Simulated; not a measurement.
**BNH3 (doublet): inputs that go wrong at distance B1–N2 = 1.696 Å**

2 inputs are run for BNH3 (doublet) as typed; the log has to tell whether the result can be used and what must change.

The runs use an electronic-structure code, Gaussian basis; the settings change from run to run.

23 further runs of the same task are left out: 2 for a mislabelled method, 11 that didn't finish, 10 set aside as unsound or not needed.

**1. What is computed**

The geometry derives from a PBE0/def2-TZVP stationary point (not a proven minimum). One bond is set to the value named and the two fragments are kept rigid.

5 atoms, charge 0, spin multiplicity 2.

Atoms are counted from 1 here; the program's logs count them from 0.

Bond lengths: B1–N2 1.696 Å, B1–H3 1.195 Å, N2–H4 1.011 Å, N2–H5 1.007 Å. Angles: N2–B1–H3 125.1°, B1–N2–H4 123.7°, B1–N2–H5 123.2°, H4–N2–H5 113.1°.

Geometry (Å):

```xyz
5
charge 0, multiplicity 2
B     0.0000   -0.2131    0.9689
N     0.0000    0.0920   -0.6995
H     0.0000    0.6245    1.8216
H     0.0000    1.0203   -1.0997
H     0.0000   -0.6374   -1.3934
```

**2. Try 1**

File in.yaml:

```yaml
crystal:
  periodic: [false, false, false]
  atoms:
    - {symbol: B, position_ang: [0.000000, -0.213120, 0.968851]}
    - {symbol: N, position_ang: [0.000000, 0.092000, -0.699477]}
    - {symbol: H, position_ang: [0.000000, 0.624502, 1.821570]}
    - {symbol: H, position_ang: [0.000000, 1.020319, -1.099689]}
    - {symbol: H, position_ang: [0.000000, -0.637390, -1.393435]}
basis:
  gaussian: {orbitals: cc-pVDZ, point_charges: [{charge: -1.00, position_ang: [3.096, 0.791, 0.699]}]}
magnetization: {spin_polarized: false, initial_magnetization: 1}
correlation: {method: sc_nevpt2, electrons: outside_noble_gas, active_space: {window: {electrons: 5, orbitals: 3}}}
accuracy: high
scf: {lower_state_search: off}
output: {forces: true}
```

Started as:

```console
$ dft run in.yaml --threads 1 --pin off --events-out ev --progress --plain --max-ram 2393MiB
```

Standard output:

```text
Functional definition: HF
  name "HF"
  cite "Fock, Z. Phys. 61, 126 (1930) doi:10.1007/BF01340294"
  parent pbe
  exchange = exact_x
  correlation = 0
these checks for a lower state are left out or cut short: stability, starts, cluster_reference, orbital_swaps, neighbouring_geometries, increment
943 factors; integrals over basis functions are off by at most 3.5e-9 eV
mean field evaluation 1: about -2196.2693 eV, gradient 2.9e1 eV
mean field evaluation 2: about -2196.2696 eV, gradient 2.9e1 eV
mean field evaluation 4: about -2198.8985 eV, gradient 2.6e0 eV
mean field evaluation 8: about -2198.9525 eV, gradient 4.6e-4 eV
mean field -2198.95250532 eV, -80.8100140669 hartree, gradient 1.3e-8 eV, S^2 0.750000; 0 other end points of the search recorded, 0 dependent functions left out
reference -2198.95250532 eV, -80.8100140669 hartree; 8, 7 occupied and 35, 36 virtual orbitals, 943 factors
state -2198.95250532 eV, -80.8100140669 hartree
state -2198.95250532 eV, -80.8100140669 hartree; corrected -2205.30582284 eV, -81.0434941792 hartree
WARN: 2 active orbitals are nearly empty or full. The corrections depend on them more than the energy does, and are more stable in an active space without them
the calculation of the forces begins
Error: an active orbital is full or empty, and SC-NEVPT2 has no forces then: leave it out of the active space
```

It took 0.87 s on 1 thread of Intel Xeon Platinum 8259CL at 2.50GHz, shared host.

**Diagnosis.** The run stopped with an error. It says: «an active orbital is full or empty, and SC-NEVPT2 has no forces then: leave it out of the active space». Cure: drop the forces, or choose an active space whose orbitals are all partly filled.

**3. Try 2**

File in.yaml:

```yaml
crystal:
  periodic: [false, false, false]
  atoms:
    - {symbol: B, position_ang: [0.300000, 0.392000, -0.699477]}
    - {symbol: N, position_ang: [0.000000, 0.092000, -0.699477]}
    - {symbol: H, position_ang: [0.000000, 0.624502, 1.821570]}
    - {symbol: H, position_ang: [0.000000, 1.020319, -1.099689]}
    - {symbol: H, position_ang: [0.000000, -0.637390, -1.393435]}
basis:
  gaussian: {orbitals: STO-3G, fitting: {mean_field: def2-universal-jkfit}}
magnetization: {spin_polarized: false, initial_magnetization: 1}
correlation: {active_space: {ras: {orbitals: [5, 1, 5], electrons: 11, max_holes: 2, max_particles: 2}, fixed_orbitals: true}}
```

Launched as before.

Standard output:

```text
Functional definition: HF
  name "HF"
  cite "Fock, Z. Phys. 61, 126 (1930) doi:10.1007/BF01340294"
  parent pbe
  exchange = exact_x
  correlation = 0
206 factors; integrals over basis functions are off by at most 7.4e-3 eV
mean field evaluation 1: about -1920.7116 eV, gradient 3.2e1 eV
mean field evaluation 2: about -1914.0273 eV, gradient 2.6e1 eV
mean field evaluation 4: about -1924.1206 eV, gradient 5.2e0 eV
mean field evaluation 8: about -1924.7785 eV, gradient 2.6e0 eV
mean field evaluation 16: about -1921.8434 eV, gradient 1.7e1 eV
mean field evaluation 32: about -1925.0932 eV, gradient 3.4e-2 eV
mean field -1925.16663667 eV, -70.7485689729 hartree, gradient 2.1e-6 eV, S^2 0.750000; 4 other end points of the search recorded, 0 dependent functions left out
reference -1925.16663667 eV, -70.7485689729 hartree; 8, 7 occupied and 5, 6 virtual orbitals, 206 factors
state -1928.65448122 eV, -70.8767448957 hartree
Total energy: -1928.65448122 eV, -70.8767448957 hartree
```

Run time: 0.27 s. Hardware: 1 thread of Intel Xeon Platinum 8259CL at 2.50GHz, shared host.

Diagnosis: The run converged, which proves nothing about the input. One atom lies on top of another. The shortest distance is 0.42 Å, against 1.01 Å in the geometry of step 1. Its energy belongs to another geometry. Cure: restore its position.

**4. Summary**

```csv
try,level,ended,cause,time
1,"NEVPT2(5,3)/cc-pVDZ",stopped by an error,"an active orbital is full or empty, and SC-NEVPT2 has no forces then: leave it out of the active space",0.87 s
2,CISD/STO-3G,converged,one atom lies on top of another,0.27 s
```

1 stopped by an error, 1 converged. The input that converges on a wrong geometry or spin is the dangerous one: no error points at it, so geometry and ⟨S²⟩ have to be checked.
